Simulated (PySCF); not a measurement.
# SiH4O (silanol): SVWN5/STO-3G

Aim: the vertical singlet–triplet gap of SiH4O (silanol) at SVWN5/STO-3G, from 2 runs. 

The calculation is run with PySCF 2.14.0.

5 further runs of the same task are left out: 5 set aside as unsound or not needed.

## 1. The structure to begin with

SiH4O has 6 atoms, charge 0, and is taken as a singlet. SMILES: `O[SiH3]`. Geometry: relaxed at PBE0-D4/def2-TZVP.

Bond lengths: O1–Si2 1.648 Å, O1–H3 0.957 Å, Si2–H4 1.489 Å, Si2–H5 1.481 Å, Si2–H6 1.489 Å. Angles: O1–Si2–H4 111.7°, O1–Si2–H5 105.9°, O1–Si2–H6 111.7°, Si2–O1–H3 117.9°, H4–Si2–H5 109.9°, H4–Si2–H6 107.9°, H5–Si2–H6 109.9°.

## 2. The energy at SVWN5/STO-3G

File run.py:

```python
from pyscf import gto, dft

molecule = gto.M(
    atom=[
    ('O', (0.636700, -1.030300, 0.419000)),
    ('Si', (-0.035700, 0.346500, -0.187000)),
    ('H', (0.069100, -1.629200, 0.904700)),
    ('H', (-1.128300, 0.045700, -1.152800)),
    ('H', (1.060500, 1.064900, -0.875600)),
    ('H', (-0.602300, 1.202400, 0.891700)),
],
    max_memory=1860,
    basis='sto-3g',
    verbose=4,
)

mf = dft.RKS(molecule, xc='svwn')
mf.grids.level = 5
mf.conv_tol = 1e-10
mf.kernel()
if not mf.converged:
    mf = mf.newton().run(mf.mo_coeff, mf.mo_occ)

etot = mf.e_tot
print('E(%s) = %.9f' % ('SVWN5', etot))
```

Launch:

```console
$ OMP_NUM_THREADS=1 python run.py
```

Standard output:

```text
PySCF version 2.14.0

[INPUT] num. atoms = 6
[INPUT] num. electrons = 26
[INPUT] charge = 0
[INPUT] spin (= nelec alpha-beta = 2S) = 0
[INPUT] symmetry False subgroup None
[INPUT] Mole.unit = angstrom
[INPUT] Symbol           X                Y                Z      unit          X                Y                Z       unit  Magmom
[INPUT]  1 O      0.636700000000  -1.030300000000   0.419000000000 AA    1.203188623511  -1.946984826139   0.791795246193 Bohr   0.0
[INPUT]  2 Si    -0.035700000000   0.346500000000  -0.187000000000 AA   -0.067463222647   0.654790102162  -0.353378785294 Bohr   0.0
[INPUT]  3 H      0.069100000000  -1.629200000000   0.904700000000 AA    0.130580075207  -3.078741802141   1.709635224894 Bohr   0.0
[INPUT]  4 H     -1.128300000000   0.045700000000  -1.152800000000 AA   -2.132177986347   0.086360483893  -2.178476276399 Bohr   0.0
[INPUT]  5 H      1.060500000000   1.064900000000  -0.875600000000 AA    2.004054555101   2.012369350049  -1.654644194669 Bohr   0.0
[INPUT]  6 H     -0.602300000000   1.202400000000   0.891700000000 AA   -1.138182044826   2.272206692177   1.685068785275 Bohr   0.0

nuclear repulsion = 64.7548918080957
number of shells = 12
number of NR pGTOs = 54
number of NR cGTOs = 18
basis = sto-3g
ecp = {}

******** <class 'pyscf.dft.rks.RKS'> ********
method = RKS
initial guess = minao
damping factor = 0
level_shift factor = 0
DIIS = <class 'pyscf.scf.diis.CDIIS'>
diis_start_cycle = 1
diis_space = 8
diis_damp = 0
SCF conv_tol = 1e-10
SCF conv_tol_grad = None
SCF max_cycles = 50
direct_scf = True
direct_scf_tol = 1e-13
XC library pyscf.dft.libxc version 7.0.0
    S. Lehtola, C. Steigemann, M. J.T. Oliveira, and M. A.L. Marques.,  SoftwareX 7, 1–5 (2018)
XC functionals = svwn
    P. A. M. Dirac.,  Math. Proc. Cambridge Philos. Soc. 26, 376 (1930)
    F. Bloch.,  Z. Phys. 57, 545 (1929)
    S. H. Vosko, L. Wilk, and M. Nusair.,  Can. J. Phys. 58, 1200 (1980)
radial grids:
    Treutler-Ahlrichs [JCP 102, 346 (1995); DOI:10.1063/1.469408] (M4) radial grids

becke partition: Becke, JCP 88, 2547 (1988); DOI:10.1063/1.454033
pruning grids: <function nwchem_prune>
grids dens level: 5
symmetrized grids: False
atomic radii adjust function: <function treutler_atomic_radii_adjust>
small_rho_cutoff = 0
Set gradient conv threshold to 1e-05
Initial guess from minao.
tot grids = 180696
init E= -360.804814311401
  HOMO = -0.303984315274494  LUMO = 0.114974969940535  gap/eV = 11.40046
cycle= 1 E= -360.783901242161  delta_E= 0.0209  |g|= 0.578  |ddm|= 2.58
  HOMO = 0.107687659276551  LUMO = 0.256578869733712  gap/eV = 4.05154
cycle= 2 E= -360.423367320139  delta_E= 0.361  |g|= 1.31  |ddm|= 2.63
  HOMO = -0.0764129773010817  LUMO = 0.233085635903184  gap/eV = 8.42189
cycle= 3 E= -360.900856646174  delta_E= -0.477  |g|= 0.0646  |ddm|= 1.87
  HOMO = -0.0716398095496033  LUMO = 0.237270302186244  gap/eV = 8.40587
cycle= 4 E= -360.902376681813  delta_E= -0.00152  |g|= 0.0232  |ddm|= 0.156
  HOMO = -0.0766645474413739  LUMO = 0.233049583094553  gap/eV = 8.42775
cycle= 5 E= -360.90260558764  delta_E= -0.000229  |g|= 0.00405  |ddm|= 0.0444
  HOMO = -0.0770018483594183  LUMO = 0.233202016383382  gap/eV = 8.44108
cycle= 6 E= -360.902612443473  delta_E= -6.86e-06  |g|= 0.000585  |ddm|= 0.0076
  HOMO = -0.0771733930304035  LUMO = 0.233135727933416  gap/eV = 8.44394
cycle= 7 E= -360.902612567055  delta_E= -1.24e-07  |g|= 7.4e-05  |ddm|= 0.000985
  HOMO = -0.0771781732310725  LUMO = 0.233134411036324  gap/eV = 8.44404
cycle= 8 E= -360.902612569512  delta_E= -2.46e-09  |g|= 1.3e-05  |ddm|= 0.000159
  HOMO = -0.0771818891927778  LUMO = 0.233132321987215  gap/eV = 8.44408
cycle= 9 E= -360.902612569578  delta_E= -6.63e-11  |g|= 4.68e-07  |ddm|= 2.34e-05
  HOMO = -0.0771821369514667  LUMO = 0.233132182225002  gap/eV = 8.44408
Extra cycle  E= -360.902612569578  delta_E=    0  |g|= 6.84e-07  |ddm|= 1.81e-06
converged SCF energy = -360.902612569578
E(SVWN5) = -360.902612570
```

Run time: 2.7 s. Hardware: 1 thread of Intel Xeon Platinum 8259CL at 2.50GHz (Skylake/Cascade Lake), shared host; peak memory 0.14 GiB.

## 3. The triplet

File input.xyz:

```xyz
6

O      0.636700    -1.030300     0.419000
Si    -0.035700     0.346500    -0.187000
H      0.069100    -1.629200     0.904700
H     -1.128300     0.045700    -1.152800
H      1.060500     1.064900    -0.875600
H     -0.602300     1.202400     0.891700
```

File calc.py:

```python
from pyscf import gto, dft

molecule = gto.Mole()
molecule.atom = 'input.xyz'
molecule.verbose = 4
molecule.charge = 0
molecule.spin = 2
molecule.max_memory = 1860
molecule.basis = 'sto-3g'
molecule.build()

mf = dft.UKS(molecule, xc='svwn')
mf.grids.level = 5
mf.conv_tol = 1e-10
mf.kernel()
if not mf.converged:
    mf = mf.newton().run(mf.mo_coeff, mf.mo_occ)

e_tot = mf.e_tot
print('E = %.10f Eh' % e_tot)
```

Launch:

```console
$ OMP_NUM_THREADS=1 python calc.py
```

Standard output:

```text
PySCF version 2.14.0

[INPUT] num. atoms = 6
[INPUT] num. electrons = 26
[INPUT] charge = 0
[INPUT] spin (= nelec alpha-beta = 2S) = 2
[INPUT] symmetry False subgroup None
[INPUT] Mole.unit = angstrom
[INPUT] Symbol           X                Y                Z      unit          X                Y                Z       unit  Magmom
[INPUT]  1 O      0.636700000000  -1.030300000000   0.419000000000 AA    1.203188623511  -1.946984826139   0.791795246193 Bohr   0.0
[INPUT]  2 Si    -0.035700000000   0.346500000000  -0.187000000000 AA   -0.067463222647   0.654790102162  -0.353378785294 Bohr   0.0
[INPUT]  3 H      0.069100000000  -1.629200000000   0.904700000000 AA    0.130580075207  -3.078741802141   1.709635224894 Bohr   0.0
[INPUT]  4 H     -1.128300000000   0.045700000000  -1.152800000000 AA   -2.132177986347   0.086360483893  -2.178476276399 Bohr   0.0
[INPUT]  5 H      1.060500000000   1.064900000000  -0.875600000000 AA    2.004054555101   2.012369350049  -1.654644194669 Bohr   0.0
[INPUT]  6 H     -0.602300000000   1.202400000000   0.891700000000 AA   -1.138182044826   2.272206692177   1.685068785275 Bohr   0.0

nuclear repulsion = 64.7548918080957
number of shells = 12
number of NR pGTOs = 54
number of NR cGTOs = 18
basis = sto-3g
ecp = {}

[... 36 lines left out ...]
[... the frontier-level lines of each cycle are left out ...]
[... 5 lines left out ...]
[... 5 lines left out ...]
[... 5 lines left out ...]
[... 5 lines left out ...]
[... 5 lines left out ...]
[... 5 lines left out ...]
[... 5 lines left out ...]
[... 1 line left out ...]
cycle= 8 E= -360.576157645773  delta_E= -0.000164  |g|= 0.00377  |ddm|= 0.0448


cycle= 9 E= -360.576171715708  delta_E= -1.41e-05  |g|= 0.000416  |ddm|= 0.0124


cycle= 10 E= -360.576171893979  delta_E= -1.78e-07  |g|= 7.57e-05  |ddm|= 0.0013


cycle= 11 E= -360.576171900612  delta_E= -6.63e-09  |g|= 1.19e-05  |ddm|= 0.000324


cycle= 12 E= -360.57617190077  delta_E= -1.57e-10  |g|= 1.52e-06  |ddm|= 4.52e-05


cycle= 13 E= -360.576171900773  delta_E= -3.47e-12  |g|= 4.33e-07  |ddm|= 1.01e-05


Extra cycle  E= -360.576171900772  delta_E= 8.53e-13  |g|= 6.07e-07  |ddm|= 5.15e-06
converged SCF energy = -360.576171900772  <S^2> = 2.0006088  2S+1 = 3.0004059
E = -360.5761719008 Eh
```

Run time: 5.4 s. Hardware: 1 thread of Intel Xeon Platinum 8259CL at 2.50GHz (Skylake/Cascade Lake), shared host; peak memory 0.14 GiB.

## 4. Summary of results

At SVWN5/STO-3G:

| quantity | value |
| --- | --- |
| singlet: total energy | -360.90261 Eh |
| singlet: dipole moment | 1.19 D |
| singlet: HOMO energy | -2.10 eV |
| singlet: LUMO energy | 6.34 eV |
| singlet: HOMO–LUMO gap | 8.44 eV |
| triplet: total energy | -360.57617 Eh |
| triplet: dipole moment | 1.05 D |
| triplet: ⟨S²⟩ | 2.001 |
| vertical energy of the triplet above the singlet | 8.883 eV |

What this shows: At this shape the triplet lies 8.88 eV (857 kJ/mol) above the singlet. In a minimal basis such a difference can be off by several eV, whatever the method. Mulliken charges (triplet) run from -0.12 on H5 to +0.29 on Si2.
